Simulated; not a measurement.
# C2H3FOS: a spread of methods and bases, part 2 of 2

Gaussian basis; the settings change from run to run. Earlier steps stand in the parts before.

## Step 7: BHLYP/STO-3G

Input file in.yaml:

```yaml
crystal:
  periodic: [false, false, false]
  atoms:
    - {symbol: F, position_ang: [-0.740350, -0.454490, -1.445194]}
    - {symbol: C, position_ang: [-0.208808, 0.042433, -0.305065]}
    - {symbol: S, position_ang: [-0.082609, 1.815053, -0.315911]}
    - {symbol: C, position_ang: [0.734589, -0.782365, 0.428862]}
    - {symbol: O, position_ang: [-0.637750, -0.610631, 0.826105]}
    - {symbol: H, position_ang: [-1.410438, 2.020555, -0.355969]}
    - {symbol: H, position_ang: [0.969995, -1.762199, 0.024904]}
    - {symbol: H, position_ang: [1.467572, -0.325456, 1.086668]}
basis:
  gaussian: {orbitals: STO-3G}
hamiltonian: {xc: {name: BHLYP}}
output: {forces: true}
```

On the command line:

```
$ dft run in.yaml --threads 2 --pin off --events-out ev --progress --plain --max-ram 4352MiB
```

Log, shortened:

```text
Functional definition: BHLYP
  name "BHLYP"
  cite "Becke, J. Chem. Phys. 98, 1372 (1993) doi:10.1063/1.464304"
  cite "Becke, Phys. Rev. A 38, 3098 (1988) doi:10.1103/PhysRevA.38.3098"
  cite "Lee, Yang & Parr, Phys. Rev. B 37, 785 (1988) doi:10.1103/PhysRevB.37.785"
[...]
431 factors; integrals over basis functions are off by at most 2.8e-5 eV
[...]
mean field -17504.50165944 eV, -643.2785710071 hartree, gradient 1.2e-5 eV, S^2 0.000000; 0 other end points of the search recorded, 0 dependent functions left out
[...]
reference -17504.50176296 eV, -643.2785748112 hartree; 24, 24 occupied and 8, 8 virtual orbitals, 431 factors
Total energy: -17504.50176296 eV, -643.2785748112 hartree
Atom 0 at    -0.740350    -0.454490    -1.445194 Å, force    -0.636677    -0.683618    -1.665754 eV/Å
Atom 1 at    -0.208808     0.042433    -0.305065 Å, force    -0.194575     2.498960    -2.652306 eV/Å
Atom 2 at    -0.082609     1.815053    -0.315911 Å, force     0.385654     1.300976     0.090846 eV/Å
Atom 3 at     0.734589    -0.782365     0.428862 Å, force     1.620359    -1.187456     0.989994 eV/Å
Atom 4 at    -0.637750    -0.610631     0.826105 Å, force    -1.847484    -1.569438     3.230856 eV/Å
Atom 5 at    -1.410438     2.020555    -0.355969 Å, force    -0.105822    -0.084823    -0.022477 eV/Å
Atom 6 at     0.969995    -1.762199     0.024904 Å, force     0.343429    -0.319172    -0.050326 eV/Å
Atom 7 at     1.467572    -0.325456     1.086668 Å, force     0.435117     0.044571     0.079167 eV/Å
Dipole moment:     0.106704     0.053595    -0.018093 e Å
```

Wall time 0.65 s (2 threads of Arm Neoverse V2, shared host).

Largest force 4.039 eV/Å, dipole 0.58 D.

## Step 8: r2SCAN0/def2-TZVP

Set apart from the defaults: charge +1, multiplicity 2, restricted open-shell orbitals, finite nuclei, D3(BJ) with three-body dispersion, high accuracy.

Changes to in.yaml since step 7:

```diff
@@ -12,4 +12,7 @@
 basis:
-  gaussian: {orbitals: STO-3G}
-hamiltonian: {xc: {name: BHLYP}}
+  gaussian: {orbitals: def2-TZVP, nuclear_model: gaussian}
+total_charge: 1
+magnetization: {spin_polarized: false, initial_magnetization: 1}
+hamiltonian: {xc: {name: r2SCAN0}, dispersion: d3bjatm}
+accuracy: high
 output: {forces: true}
```

The command is unchanged.

Log, shortened:

```text
Functional definition: r2SCAN0
  name "r2SCAN0"
  cite "Bursch, Neugebauer, Ehlert & Grimme, J. Chem. Phys. 156, 134105 (2022) doi:10.1063/5.0086040"
  cite "Furness, Kaplan, Ning, Perdew & Sun, J. Phys. Chem. Lett. 11, 8208 (2020) doi:10.1021/acs.jpclett.0c02405"
  cite "Furness, Kaplan, Ning, Perdew & Sun, J. Phys. Chem. Lett. 11, 9248 (2020) doi:10.1021/acs.jpclett.0c03077"
  parent r2scan
[...]
3215 factors; integrals over basis functions are off by at most 4.1e-9 eV
[...]
mean field -17708.59844141 eV, -650.7789894027 hartree, gradient 2.9e-8 eV, S^2 0.750000; 6 other end points of the search recorded, 0 dependent functions left out
[...]
reference -17708.59844304 eV, -650.7789894626 hartree; 24, 23 occupied and 155, 156 virtual orbitals, 3215 factors
Total energy: -17708.64435465 eV, -650.7806766833 hartree
Atom 0 at    -0.740350    -0.454490    -1.445194 Å, force     0.360327     1.205257     0.814074 eV/Å
Atom 1 at    -0.208808     0.042433    -0.305065 Å, force    -0.181939    -2.766303    -0.770256 eV/Å
Atom 2 at    -0.082609     1.815053    -0.315911 Å, force    -0.265377    -0.014443     0.351271 eV/Å
Atom 3 at     0.734589    -0.782365     0.428862 Å, force     0.532385     0.058342     0.009945 eV/Å
Atom 4 at    -0.637750    -0.610631     0.826105 Å, force     0.091599     1.337440    -0.192326 eV/Å
Atom 5 at    -1.410438     2.020555    -0.355969 Å, force    -0.286252     0.177043    -0.182708 eV/Å
Atom 6 at     0.969995    -1.762199     0.024904 Å, force    -0.124259     0.149679    -0.022492 eV/Å
Atom 7 at     1.467572    -0.325456     1.086668 Å, force    -0.126484    -0.147016    -0.007508 eV/Å
Dipole moment:     0.309248     0.777644     0.088261 e Å
```

Wall time 46 s (2 threads of Arm Neoverse V2, shared host); peak memory 1.2 GiB.

Largest force 2.877 eV/Å.

## Step 9: wB97/6-31++G**

Options: a point charge of 2.00 e beside it, relativity set to none, high accuracy, the search for lower states set to light.

Changes to in.yaml since step 8:

```diff
@@ -12,7 +12,6 @@
 basis:
-  gaussian: {orbitals: def2-TZVP, nuclear_model: gaussian}
-total_charge: 1
-magnetization: {spin_polarized: false, initial_magnetization: 1}
-hamiltonian: {xc: {name: r2SCAN0}, dispersion: d3bjatm}
+  gaussian: {orbitals: "6-31++G**", point_charges: [{charge: 2.00, position_ang: [4.746, -0.966, -0.127]}]}
+hamiltonian: {xc: {name: wB97}, pseudopotentials: {relativity: none}}
 accuracy: high
+scf: {lower_state_search: light}
 output: {forces: true}
```

The command is unchanged.

Log, shortened:

```text
Functional definition: wB97
  name "wB97"
  cite "Chai & Head-Gordon, J. Chem. Phys. 128, 084106 (2008) doi:10.1063/1.2834918"
  cite "Becke, J. Chem. Phys. 107, 8554 (1997) doi:10.1063/1.475007"
[...]
  # The coefficients of nought are those of the uniform gas.
[...]
      + integral(e_c_pw_opposite_spin*poly(b97_u_opposite, 1, cos1, cos2, cos3, cos4))
2464 factors; integrals over basis functions are off by at most 3.9e-9 eV
644 factors; integrals over basis functions are off by at most 2.3e-9 eV
[...]
mean field -17719.28625159 eV, -651.1717591824 hartree, gradient 8.7e-8 eV, S^2 0.000000; 0 other end points of the search recorded, 0 dependent functions left out
[...]
reference -17719.28624975 eV, -651.1717591149 hartree; 24, 24 occupied and 93, 93 virtual orbitals, 2464 factors
Total energy: -17719.28624975 eV, -651.1717591149 hartree
Atom 0 at    -0.740350    -0.454490    -1.445194 Å, force     0.042560    -0.279454    -0.322524 eV/Å
Atom 1 at    -0.208808     0.042433    -0.305065 Å, force    -0.414432     0.801410    -0.076138 eV/Å
Atom 2 at    -0.082609     1.815053    -0.315911 Å, force    -0.096689    -0.000043     0.024121 eV/Å
Atom 3 at     0.734589    -0.782365     0.428862 Å, force    -0.240688    -0.333459    -0.099398 eV/Å
Atom 4 at    -0.637750    -0.610631     0.826105 Å, force     0.542667    -0.183250     0.129797 eV/Å
Atom 5 at    -1.410438     2.020555    -0.355969 Å, force     0.133000     0.049261    -0.008295 eV/Å
Atom 6 at     0.969995    -1.762199     0.024904 Å, force    -0.072533    -0.351657    -0.038127 eV/Å
Atom 7 at     1.467572    -0.325456     1.086668 Å, force     0.183802     0.260816     0.403923 eV/Å
Dipole moment:    -0.236174     0.231675     0.024811 e Å
```

It took 23 s on 2 threads of Arm Neoverse V2, shared host; peak memory 0.64 GiB.

Largest force 0.905 eV/Å, dipole 1.59 D.

## Step 10: wB97X-V/cc-pVTZ-DK

Set apart from the defaults: a point charge of -1.00 e beside it.

Changes to in.yaml since step 9:

```diff
@@ -12,6 +12,4 @@
 basis:
-  gaussian: {orbitals: "6-31++G**", point_charges: [{charge: 2.00, position_ang: [4.746, -0.966, -0.127]}]}
-hamiltonian: {xc: {name: wB97}, pseudopotentials: {relativity: none}}
-accuracy: high
-scf: {lower_state_search: light}
+  gaussian: {orbitals: cc-pVTZ-DK, point_charges: [{charge: -1.00, position_ang: [6.413, -0.296, 0.211]}]}
+hamiltonian: {xc: {name: wB97X-V}}
 output: {forces: true}
```

Launched as before.

Log, shortened:

```text
Functional definition: wB97X-V
  name "wB97X-V"
  cite "Mardirossian & Head-Gordon, Phys. Chem. Chem. Phys. 16, 9904 (2014) doi:10.1039/C3CP54374A"
  cite "Becke, J. Chem. Phys. 107, 8554 (1997) doi:10.1063/1.475007"
  cite "Vydrov & Van Voorhis, J. Chem. Phys. 133, 244103 (2010) doi:10.1063/1.3521275"
[...]
      + integral(e_c_pw_opposite_spin*poly(b97_u_opposite, cos0, cos1)) + vv10(b, c)
1109 factors; their error is unknown
240 factors; integrals over basis functions are off by at most 8.6e-6 eV
[...]
mean field -17754.45354232 eV, -652.4641332795 hartree, gradient 2.1e-5 eV, S^2 0.000000; 0 other end points of the search recorded, 0 dependent functions left out
[...]
reference -17754.45354081 eV, -652.4641332240 hartree; 24, 24 occupied and 172, 172 virtual orbitals, 1109 factors
Total energy: -17754.45354081 eV, -652.4641332240 hartree
Relativity: scalar
Atom 0 at    -0.740350    -0.454490    -1.445194 Å, force    -0.190939    -0.100422    -0.306460 eV/Å
Atom 1 at    -0.208808     0.042433    -0.305065 Å, force     0.311498     0.000957     0.132303 eV/Å
Atom 2 at    -0.082609     1.815053    -0.315911 Å, force    -0.049265     0.173642    -0.005117 eV/Å
Atom 3 at     0.734589    -0.782365     0.428862 Å, force     0.368658    -0.038045    -0.029462 eV/Å
Atom 4 at    -0.637750    -0.610631     0.826105 Å, force    -0.453309    -0.018486     0.245353 eV/Å
Atom 5 at    -1.410438     2.020555    -0.355969 Å, force     0.009384    -0.011889     0.004069 eV/Å
Atom 6 at     0.969995    -1.762199     0.024904 Å, force     0.022743     0.028110    -0.004032 eV/Å
Atom 7 at     1.467572    -0.325456     1.086668 Å, force     0.041492    -0.022585    -0.047084 eV/Å
Dipole moment:     0.382738    -0.017342     0.085722 e Å
```

It took 11 s on 2 threads of Arm Neoverse V2, shared host; peak memory 0.55 GiB.

Largest force 0.516 eV/Å, dipole 1.89 D.

## Step 11: All runs side by side

```
               level  charge  multiplicity               geometry  functions  energy (eV)     time
PBE-QIDH/aug-pcseg-2       0             1                relaxed        303   -17709.455     18 s
  B2PLYP/aug-pcseg-2       1             2                relaxed        303   -17705.677  1.9 min
  B3LYP/x2c-TZVPPall       1             2                 shaken        208   -17744.142     49 s
         PBE0/6-31G*       0             1                relaxed         85   -17709.081    1.1 s
PBE-QIDH/def2-mTZVPP      -1             2                relaxed        128   -17705.138     58 s
        BHLYP/STO-3G       0             1                relaxed         32   -17504.502   0.65 s
   r2SCAN0/def2-TZVP       1             2                relaxed        179   -17708.644     46 s
      wB97/6-31++G**       0             1  relaxed, point charge        117   -17719.286     23 s
  wB97X-V/cc-pVTZ-DK       0             1  relaxed, point charge        196   -17754.454     11 s
```

## Step 12: What came out

The summary covers parts 1 to 2.

```
                                         quantity                        value
                                             runs                            9
                                         quickest         BHLYP/STO-3G, 0.65 s
                                          slowest  B2PLYP/aug-pcseg-2, 1.9 min
spread of total energies, same state and geometry                     205.0 eV
                  dipole, same state and geometry               0.58 to 1.01 D
```

In words: Run time spans a factor of 171, from BHLYP/STO-3G to B2PLYP/aug-pcseg-2. The jobs differ in tasks and options as well as level. Total energies at one charge and spin differ by 205 eV between levels, so only differences within one level mean anything. At the PBE0-D4/def2-TZVP geometry and in the same state, runs without warnings or point charges leave forces up to 4.04 eV/Å (BHLYP/STO-3G).
